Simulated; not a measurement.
**Band gap of TlS (I4/mcm, No. 140) at several levels of theory**

The reference, 0.94 eV (measured, temperature not stated, no zero-point or thermal correction, thermal gap, sources range from 0.94 to 1.10; as tabulated in arXiv:0804.1639), is not set against levels without spin–orbit coupling, which matters for this solid.

```json
[
 {"level (code)": "LDA", "value (eV)": "0.11"},
 {"level (code)": "PBEsol+SOC", "value (eV)": "0.14 (indirect)"},
 {"level (code)": "r²SCAN+SOC", "value (eV)": "0.41 (indirect)"},
 {"level (code)": "HSE06", "value (eV)": "0.86"},
 {"level (code)": "PBE0", "value (eV)": "?"}
]
```

Task: Fill in the missing entries.

Result: 
- PBE0, value (eV): 1.49

Computed values are for a static lattice. Spin–orbit coupling is included only where a level's name says +SOC; with heavier elements it mostly lowers gaps and can invert bands.  Values are at the measured cell. Cutoffs and k meshes differ between the levels. The program's density-functional and Hartree–Fock values are scalar-relativistic unless marked +SOC, with PAW data made under PBE.
